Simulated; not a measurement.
# SiH2Cl (doublet): one geometry, many settings at distance Cl1–H2 along a hydrogen transfer = 1.386 Å

What do other methods and options give for SiH2Cl (doublet) at this geometry, and how long do they take?

Computed with an electronic-structure code, Gaussian basis. Level: the settings change from run to run.

8 further runs of the same task are left out: 8 that didn't finish.

## Step 1: The geometry

The geometry derives from fragments relaxed apart (PBE0/def2-TZVP) and kept rigid, so it is no stationary point. A hydrogen atom is moved between rigid fragments.

4 atoms, charge 0, spin multiplicity 2.

Atoms are counted from 1 here; the program's logs count them from 0.

Bond lengths: Cl1–H2 1.386 Å, Si3–H4 1.532 Å.

## Step 2: CCSD(T) on ROHF/def2-mTZVP

in.yaml

```yaml
crystal:
  periodic: [false, false, false]
  atoms:
    - {symbol: Cl, position_ang: [-1.568301, 0.022748, 0.000000]}
    - {symbol: H, position_ang: [-0.182301, 0.022748, 0.000000]}
    - {symbol: Si, position_ang: [1.903699, 0.022748, 0.000000]}
    - {symbol: H, position_ang: [2.300133, -1.456765, 0.000000]}
basis:
  gaussian: {orbitals: def2-mTZVP}
magnetization: {spin_polarized: false, initial_magnetization: 1}
correlation: {method: ccsd_t, electrons: valence, diis_vectors: 2}
scf: {omitted_lower_state_checks: [cluster_reference]}
```

Command:

```sh
dft run in.yaml --threads 1 --pin off --events-out ev --progress --plain --max-ram 2393MiB
```

What it wrote:

```text
Functional definition: HF
  name "HF"
  cite "Fock, Z. Phys. 61, 126 (1930) doi:10.1007/BF01340294"
  parent pbe
  exchange = exact_x
  correlation = 0
these checks for a lower state are left out or cut short: cluster_reference
440 factors; integrals over basis functions are off by at most 8.5e-4 eV
mean field evaluation 1: about -20393.7632 eV, gradient 1.3e1 eV
mean field evaluation 2: about -20393.7637 eV, gradient 1.3e1 eV
mean field evaluation 4: about -20394.8359 eV, gradient 1.5e0 eV
mean field evaluation 8: about -20394.8571 eV, gradient 8.3e-4 eV
mean field evaluation 16: about -20394.6374 eV, gradient 7.4e-4 eV
mean field evaluation 32: about -20394.7311 eV, gradient 1.8e0 eV
mean field -20394.85713640 eV, -749.4971756321 hartree, gradient 2.6e-6 eV, S^2 0.750000; 6 other end points of the search recorded, 0 dependent functions left out
10 core orbitals not correlated: weight in the atoms' cores, before any rotation towards them, 1.000 or more for the frozen orbitals, at most 0.000 for the correlated occupied ones
reference -20394.85713640 eV, -749.4971756321 hartree; 7, 6 occupied and 33, 34 virtual orbitals, 440 factors
second order -5.64462057 eV of doubles, -0.06023944 eV of singles
cycle   1  -6.35641256 eV  change   -6.5e-1 eV  update   6.5e-2
cycle   2  -6.61211163 eV  change   -2.6e-1 eV  update   2.6e-2
cycle   3  -6.63285018 eV  change   -2.1e-2 eV  update   8.3e-3
cycle   4  -6.63641879 eV  change   -3.6e-3 eV  update   3.6e-3
cycle   5  -6.63669586 eV  change   -2.8e-4 eV  update   2.0e-3
cycle   6  -6.63570525 eV  change    9.9e-4 eV  update   1.1e-3
cycle   7  -6.63500639 eV  change    7.0e-4 eV  update   6.9e-4
cycle   8  -6.63467507 eV  change    3.3e-4 eV  update   3.8e-4
cycle   9  -6.63456679 eV  change    1.1e-4 eV  update   2.0e-4
cycle  10  -6.63449962 eV  change    6.7e-5 eV  update   1.2e-4
cycle  11  -6.63447134 eV  change    2.8e-5 eV  update   6.5e-5
cycle  12  -6.63445609 eV  change    1.5e-5 eV  update   4.1e-5
cycle  13  -6.63444464 eV  change    1.1e-5 eV  update   2.7e-5
cycle  14  -6.63444031 eV  change    4.3e-6 eV  update   1.9e-5
cycle  15  -6.63443794 eV  change    2.4e-6 eV  update   1.3e-5
perturbative correction -0.12896645 eV, -0.0047394298 hartree
Total energy: -20401.62054079 eV, -749.7457261590 hartree
Checks for a lower state left out: cluster_reference
```

Run time: 1.9 s. Hardware: 1 thread of Intel Xeon Platinum 8375C at 2.90GHz, shared host.

From the report: correlation -6.7634 eV; T1 0.015; largest double amplitude 0.07.

## Step 3: CISD/def2-SVP

in.yaml, as its differences from that of step 2:

```diff
@@ -8,5 +8,4 @@
 basis:
-  gaussian: {orbitals: def2-mTZVP}
+  gaussian: {orbitals: def2-SVP}
 magnetization: {spin_polarized: false, initial_magnetization: 1}
-correlation: {method: ccsd_t, electrons: valence, diis_vectors: 2}
-scf: {omitted_lower_state_checks: [cluster_reference]}
+correlation: {active_space: {ras: {orbitals: [6, 1, 29], electrons: 13, max_holes: 2, max_particles: 2}, fixed_orbitals: true}}
```

Launched as before.

What it wrote:

```text
Functional definition: HF
  name "HF"
  cite "Fock, Z. Phys. 61, 126 (1930) doi:10.1007/BF01340294"
  parent pbe
  exchange = exact_x
  correlation = 0
430 factors; integrals over basis functions are off by at most 1.5e-3 eV
mean field evaluation 1: about -20387.1856 eV, gradient 1.3e1 eV
mean field evaluation 2: about -20387.1863 eV, gradient 1.3e1 eV
mean field evaluation 4: about -20388.1982 eV, gradient 1.3e0 eV
mean field evaluation 8: about -20388.2159 eV, gradient 1.6e-3 eV
mean field evaluation 16: about -20388.0322 eV, gradient 8.7e-7 eV
mean field evaluation 32: about -20388.1808 eV, gradient 6.1e-1 eV
mean field -20388.21585624 eV, -749.2531130879 hartree, gradient 1.1e-6 eV, S^2 0.750000; 6 other end points of the search recorded, 0 dependent functions left out
reference -20388.21585624 eV, -749.2531130879 hartree; 17, 16 occupied and 29, 30 virtual orbitals, 430 factors
state -20394.64332411 eV, -749.4893181752 hartree
Total energy: -20394.64332411 eV, -749.4893181752 hartree
```

It took 2.7 s on 1 thread of Intel Xeon Platinum 8375C at 2.90GHz, shared host.

From the report: 41,995 determinants.

## Step 4: BCCD(T)/6-31G*

in.yaml, as its differences from that of step 3:

```diff
@@ -8,4 +8,5 @@
 basis:
-  gaussian: {orbitals: def2-SVP}
+  gaussian: {orbitals: "6-31G*"}
 magnetization: {spin_polarized: false, initial_magnetization: 1}
-correlation: {active_space: {ras: {orbitals: [6, 1, 29], electrons: 13, max_holes: 2, max_particles: 2}, fixed_orbitals: true}}
+hamiltonian: {xc: {name: r2SCAN}, pseudopotentials: {relativity: none}}
+correlation: {method: bccd_t, electrons: outside_noble_gas, diis_vectors: 12}
```

The command is unchanged.

What it wrote:

```text
Functional definition: r2SCAN
  name "r2SCAN"
  cite "Furness, Kaplan, Ning, Perdew & Sun, J. Phys. Chem. Lett. 11, 8208 (2020) doi:10.1021/acs.jpclett.0c02405"
  cite "Furness, Kaplan, Ning, Perdew & Sun, J. Phys. Chem. Lett. 11, 9248 (2020) doi:10.1021/acs.jpclett.0c03077"
  parent r2scan
  parameter k0 = 0.174
  parameter k1 = 0.065
  parameter a1 = 4.9479
  exchange = r2scan_x(k0 = k0, k1 = k1, a1 = a1)
  correlation = r2scan_c
393 factors; integrals over basis functions are off by at most 1.0e-3 eV
mean field evaluation 1: about -20426.4996 eV, gradient 1.2e1 eV
mean field evaluation 2: about -20426.4954 eV, gradient 1.2e1 eV
mean field evaluation 4: about -20427.0049 eV, gradient 2.9e0 eV
mean field evaluation 8: about -20427.0692 eV, gradient 8.2e-2 eV
mean field evaluation 16: about -20427.0692 eV, gradient 1.2e-5 eV
mean field evaluation 32: about -20426.9524 eV, gradient 8.3e-1 eV
mean field evaluation 64: about -20402.1793 eV, gradient 4.0e1 eV
mean field evaluation 96: about -20427.0671 eV, gradient 3.5e-1 eV
mean field -20427.06920767 eV, -750.6809474170 hartree, gradient 9.7e-7 eV, S^2 0.750000; 7 other end points of the search recorded, 0 dependent functions left out
mean field evaluation 128: about -20393.6096 eV, gradient 8.6e-1 eV
mean field evaluation 160: about -20393.5153 eV, gradient 6.4e-1 eV
10 core orbitals not correlated: weight in the atoms' cores, before any rotation towards them, 1.000 or more for the frozen orbitals, at most 0.000 for the correlated occupied ones
reference -20393.37138147 eV, -749.4425751455 hartree; 7, 6 occupied and 25, 26 virtual orbitals, 393 factors
second order -5.43842435 eV of doubles, -0.20385245 eV of singles
cycle   1  -6.26552116 eV  change   -6.2e-1 eV  update   6.6e-2
cycle   2  -6.47712469 eV  change   -2.1e-1 eV  update   2.8e-2
cycle   3  -6.53058591 eV  change   -5.3e-2 eV  update   1.1e-2
cycle   4  -6.53239877 eV  change   -1.8e-3 eV  update   5.0e-3
cycle   5  -6.53220971 eV  change    1.9e-4 eV  update   2.0e-3
cycle   6  -6.53204605 eV  change    1.6e-4 eV  update   9.8e-4
cycle   7  -6.53198225 eV  change    6.4e-5 eV  update   5.3e-4
cycle   8  -6.53207824 eV  change   -9.6e-5 eV  update   2.6e-4
cycle   9  -6.53210666 eV  change   -2.8e-5 eV  update   1.2e-4
cycle  10  -6.53210697 eV  change   -3.1e-7 eV  update   5.9e-5
cycle  11  -6.53210540 eV  change    1.6e-6 eV  update   2.4e-5
cycle  12  -6.53210733 eV  change   -1.9e-6 eV  update   8.6e-6
perturbative correction -0.12972939 eV, -0.0047674673 hartree
Total energy: -20400.03321820 eV, -749.6873931297 hartree
```

Run time: 10 s. Hardware: 1 thread of Intel Xeon Platinum 8375C at 2.90GHz, shared host.

From the report: correlation -6.6618 eV; largest double amplitude 0.08.

## Step 5: BCCD(T) on UHF/cc-pVDZ

in.yaml

```yaml
crystal:
  periodic: [false, false, false]
  atoms:
    - {symbol: Cl, position_ang: [-1.568301, 0.022748, 0.000000]}
    - {symbol: H, position_ang: [-0.182301, 0.022748, 0.000000]}
    - {symbol: Si, position_ang: [1.903699, 0.022748, 0.000000]}
    - {symbol: H, position_ang: [2.300133, -1.456765, 0.000000]}
basis:
  gaussian: {orbitals: cc-pVDZ}
magnetization: {spin_polarized: true, initial_magnetization: 1}
correlation: {method: bccd_t, electrons: outside_noble_gas}
output: {forces: true}
```

Same command.

What it wrote:

```text
Functional definition: HF
  name "HF"
  cite "Fock, Z. Phys. 61, 126 (1930) doi:10.1007/BF01340294"
  parent pbe
  exchange = exact_x
  correlation = 0
468 factors; integrals over basis functions are off by at most 1.6e-3 eV
mean field evaluation 1: about -20393.9002 eV, gradient 1.0e1 eV
mean field evaluation 2: about -20393.9204 eV, gradient 1.0e1 eV
mean field evaluation 4: about -20395.0567 eV, gradient 1.4e0 eV
mean field evaluation 8: about -20395.1017 eV, gradient 1.0e-3 eV
mean field evaluation 16: about -20395.0364 eV, gradient 1.4e0 eV
mean field evaluation 32: about -20394.8851 eV, gradient 3.3e-6 eV
mean field evaluation 64: about -20394.5239 eV, gradient 4.3e0 eV
mean field evaluation 96: about -20394.8851 eV, gradient 9.4e-5 eV
mean field evaluation 128: about -20394.8614 eV, gradient 1.0e-1 eV
mean field evaluation 160: about -20394.8592 eV, gradient 1.3e-1 eV
mean field evaluation 192: about -20392.8374 eV, gradient 8.5e-4 eV
mean field evaluation 224: about -20392.7051 eV, gradient 1.6e-3 eV
mean field evaluation 256: about -20391.1891 eV, gradient 1.1e1 eV
mean field evaluation 288: about -20394.8542 eV, gradient 7.9e-2 eV
mean field evaluation 320: about -20392.8374 eV, gradient 9.6e-3 eV
mean field evaluation 352: about -20392.7051 eV, gradient 2.5e-2 eV
mean field evaluation 384: about -20388.1834 eV, gradient 1.7e1 eV
mean field evaluation 416: about -20392.8374 eV, gradient 5.4e-4 eV
mean field evaluation 448: about -20392.7051 eV, gradient 4.0e-3 eV
mean field evaluation 480: about -20393.5249 eV, gradient 3.7e0 eV
mean field evaluation 512: about -20390.4032 eV, gradient 5.4e-2 eV
mean field -20395.10168757 eV, -749.5061627219 hartree, gradient 2.5e-6 eV, S^2 0.774867; 12 other end points of the search recorded, 0 dependent functions left out
determinant -20395.10168757 eV, -749.5061627219 hartree, with singles and doubles -20402.10534566 eV, -749.7635424093 hartree
determinant -20394.88510102 eV, -749.4982033127 hartree, with singles and doubles -20401.89824097 eV, -749.7559314524 hartree
determinant -20392.83744346 eV, -749.4229532854 hartree, with singles and doubles -20399.72980206 eV, -749.6762427921 hartree
determinant -20392.76071230 eV, -749.4201334673 hartree, with singles and doubles -20399.60172582 eV, -749.6715360772 hartree
determinant -20392.70514343 eV, -749.4180913490 hartree, with singles and doubles -20399.51723604 eV, -749.6684311349 hartree
determinant -20391.76389879 eV, -749.3835012467 hartree, with singles and doubles -20398.79634662 eV, -749.6419389374 hartree
determinant -20395.10168757 eV, -749.5061627219 hartree, with singles and doubles -20402.10538556 eV, -749.7635438755 hartree
determinant -20394.88510102 eV, -749.4982033127 hartree, with singles and doubles -20401.90944535 eV, -749.7563432056 hartree
10 core orbitals not correlated: weight in the atoms' cores, before any rotation towards them, 1.000 or more for the frozen orbitals, at most 0.000 for the correlated occupied ones
reference -20395.10168757 eV, -749.5061627219 hartree; 7, 6 occupied and 29, 30 virtual orbitals, 468 factors
second order -5.94224479 eV of doubles, -0.00000000 eV of singles
cycle   1  -7.00082701 eV  change    2.9e-3 eV  update   3.2e-3
cycle   2  -6.99928732 eV  change    1.5e-3 eV  update   1.1e-3
cycle   3  -6.99883509 eV  change    4.5e-4 eV  update   5.7e-4
cycle   4  -6.99894845 eV  change   -1.1e-4 eV  update   2.2e-4
cycle   5  -6.99903372 eV  change   -8.5e-5 eV  update   7.2e-5
cycle   6  -6.99903261 eV  change    1.1e-6 eV  update   2.8e-5
cycle   7  -6.99902893 eV  change    3.7e-6 eV  update   1.3e-5
cycle   8  -6.99902941 eV  change   -4.9e-7 eV  update   5.9e-6
cycle   9  -6.99902951 eV  change   -9.7e-8 eV  update   2.9e-6
cycle  10  -6.99902884 eV  change    6.7e-7 eV  update   1.6e-6
cycle  11  -6.99902859 eV  change    2.5e-7 eV  update   8.2e-7
cycle  12  -6.99902836 eV  change    2.4e-7 eV  update   3.8e-7
cycle  13  -6.99902839 eV  change   -3.9e-8 eV  update   1.6e-7
cycle  14  -6.99902839 eV  change   2.3e-10 eV  update   7.3e-8
perturbative correction -0.14201716 eV, -0.0052190345 hartree
the calculation of the forces begins
Total energy: -20402.24273313 eV, -749.7685913058 hartree
Atom 0 at    -1.568301     0.022748     0.000000 Å, force     0.947311    -0.026821    -0.000000 eV/Å
Atom 1 at    -0.182301     0.022748     0.000000 Å, force    -1.427094     0.031580     0.000000 eV/Å
Atom 2 at     1.903699     0.022748     0.000000 Å, force     0.487012     0.036992     0.000000 eV/Å
Atom 3 at     2.300133    -1.456765     0.000000 Å, force    -0.007229    -0.041751     0.000000 eV/Å
Dipole moment:     0.573053    -0.032787    -0.000000 e Å
```

Wall time 14 s (1 thread of Intel Xeon Platinum 8375C at 2.90GHz, shared host).

From the report: ⟨S²⟩ of the determinant 0.775 (pure doublet: 0.75); correlation -7.1410 eV; largest double amplitude 0.08.

## Step 6: All runs side by side

Where basis and cores are those of an earlier UCCSDT(Q)/cc-pVDZ run (-20402.2776 eV), and the state is the same kind, the miss against it is given.

```csv
level,correlated,functions,energy (eV),from UCCSDT(Q) (meV),time
CCSD(T) on ROHF/def2-mTZVP,valence,50,-20401.6205,,1.9 s
CISD/def2-SVP,outside noble gas,46,-20394.6433,,2.7 s
BCCD(T)/6-31G* (on r2SCAN orbitals),outside noble gas,42,-20400.0332,,10 s
BCCD(T) on UHF/cc-pVDZ,outside noble gas,46,-20402.2427,34.9,14 s
```

## Step 7: Summary of results

```
quantity                              value
    runs                                  4
quickest  CCSD(T) on ROHF/def2-mTZVP, 1.9 s
 slowest       BCCD(T) on UHF/cc-pVDZ, 14 s
```

In words: Total energies in different bases, with other cores or another treatment of relativity can't be set against each other. BCCD(T) on UHF/cc-pVDZ took 7 times as long as CCSD(T) on ROHF/def2-mTZVP; the jobs differ in more than the method.
